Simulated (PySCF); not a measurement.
# (CH3)2CHCHF2: geometry, NMR shifts, spin-spin couplings and electronic excitations

What NMR shifts, spin-spin couplings and electronic excitations should (CH3)2CHCHF2 (`CC(C)C(F)F`) show?

Programs: PySCF 2.14.0, with density-fitted response routines of our own. Each step states its level of theory. These are calculated values for one molecule in the gas phase, unless marked as measured. Atoms are numbered from 0 throughout.

**1. The starting structure**

14 atoms, charge 0, multiplicity 1; geometry from: MMFF94s.

Bonds of the start (Å): C0–C1 1.53, C1–C2 1.53, C1–C3 1.52, C3–F4 1.36, C3–F5 1.36, C0–H6 1.10, C0–H7 1.10, C0–H8 1.10, C1–H9 1.10, C2–H10 1.10, C2–H11 1.10, C2–H12 1.10, C3–H13 1.09.

**2. Geometry optimisation at PBE0-D3(BJ)/def2-SVP**

Job settings and geometry (Å):

```
{"job": {"xc": "PBE0", "basis": "def2-SVP", "d3": "d3bj", "grid": 1, "kind": "geom"}, "charge": 0, "multiplicity": 1}
C     -0.072696     1.460754    -0.143487
C      0.229121    -0.020809    -0.355395
C     -1.070907    -0.808492    -0.517814
C      1.059418    -0.570570     0.798721
F      1.354585    -1.875479     0.574490
F      0.353577    -0.520998     1.955329
H     -0.659754     1.623031     0.766898
H      0.854429     2.036985    -0.055755
H     -0.639426     1.866630    -0.988142
H      0.807773    -0.135156    -1.280043
H     -1.649001    -0.431339    -1.368144
H     -1.698399    -0.733668     0.376799
H     -0.864717    -1.868521    -0.699204
H      1.995997    -0.022368     0.935747
```

**Question.** This job is followed by: GIAO PBE0/pcSseg-1 NMR shielding, non-relativistic, gas phase; B3LYP/pcJ-1 indirect spin-spin coupling, non-relativistic, gas phase; TDDFT CAM-B3LYP/def2-SVPD, vertical, gas phase, core orbitals frozen in the response; GIAO KT3/pcSseg-2 NMR shielding, non-relativistic, gas phase. What will the session give for the following? point group; rotational constants (main isotopes); 13C shifts against TMS (PBE0/pcSseg-1, means over atoms taken as alike); 1H shifts against TMS (PBE0/pcSseg-1, means over atoms taken as alike); 19F shifts against CFCl3 (PBE0/pcSseg-1, means over atoms taken as alike); largest coupling of the table (B3LYP/pcJ-1); lowest singlet (CAM-B3LYP/def2-SVPD); brightest single state of those computed; lowest triplet; vertical ionisation energy (ΔSCF); range of the shift of F4.

**Answer**, as computed:

| quantity | value |
| --- | --- |
| point group | C1 |
| rotational constants (main isotopes) | 4.70, 2.82, 2.38 GHz |
| 13C shifts against TMS (PBE0/pcSseg-1, means over atoms taken as alike) | 121.6, 34.8, 15.5 ppm |
| 1H shifts against TMS (PBE0/pcSseg-1, means over atoms taken as alike) | 5.64, 1.52, 1.01 ppm |
| 19F shifts against CFCl3 (PBE0/pcSseg-1, means over atoms taken as alike) | -144.8 ppm |
| measured, and computed on the same scale | F4 δ -126.7, -144.8 ppm |
| largest coupling of the table (B3LYP/pcJ-1) | 1J(C,F) C3–F4, -302.5 Hz |
| lowest singlet (CAM-B3LYP/def2-SVPD) | 9.01 eV (138 nm), f = 0.047 |
| brightest single state of those computed | state 8, 10.32 eV, f = 0.119 |
| lowest triplet | 8.72 eV |
| vertical ionisation energy (ΔSCF) | 11.73 eV |
| range of the shift of F4 | -157.1 to -144.8 ppm |

**Reading.** The optimisation took 7 steps and gained 0.024 eV; among the close pairs (by a distance rule), C3–H13 changed most, from 1.094 to 1.106 Å. H13 (hydrogen on an sp3 CH bonded to 2 F) lies farthest downfield among hydrogen, at 5.64 ppm; its carbon carries F, which withdraws density. At PBE0/pcSseg-1: The widest tensor belongs to F4, F5: span 189 ppm, with a paramagnetic part of -152 ppm. The one measured 19F shift is missed by -18.1 ppm (computed less measured, unscaled). Vibration, temperature and solvent are missing from the calculation, and it holds one conformer, so part of the miss against the measured shifts is not the functional's. In the run at B3LYP/pcJ-1, the largest coupling of the table is C3–F4 (mean over like pairs), -302.5 Hz, of which the Fermi-contact term gives -303.8 Hz. Couplings across rotatable bonds belong to this one conformer; where others are populated, the observed values are averages. Density functionals describe couplings to fluorine poorly, F–F couplings above all, so those rows are rough. The first singlet state (HOMO→LUMO 0.89) lies at 9.01 eV and is weak; of the 10 states computed, the strongest absorption comes from state 8 at 10.32 eV. The lowest triplet lies 0.29 eV below the lowest singlet (triplets in Tamm-Dancoff, singlets in full TDDFT). Across the 2 runs the shift of F4 (with its like atoms) moves most, between -157.1 (KT3/pcSseg-2) and -144.8 ppm (PBE0/pcSseg-1).

**Sources of the measured values.**

From G. Saielli, R. Bini, A. Bagno, Computational 19F NMR. 2. Organic compounds, RSC Adv. 2014, ESI (exp. from Berger-Braun-Kalinowski 1994 and Everett 1995): 19F shift of F4, F5 against CFCl3 (phase not stated) -126.7 ppm.

Wall times with 14 atoms in the input: PBE0/pcSseg-1 NMR shielding, 11 s; B3LYP/pcJ-1 indirect spin-spin coupling, 35 s; PBE0-D3(BJ)/def2-SVP geometry optimisation, 40 s; KT3/pcSseg-2 NMR shielding, 50 s; TDDFT CAM-B3LYP/def2-SVPD, 2.7 min. They ran on one thread (processor not recorded). Each time covers all that its run computed.
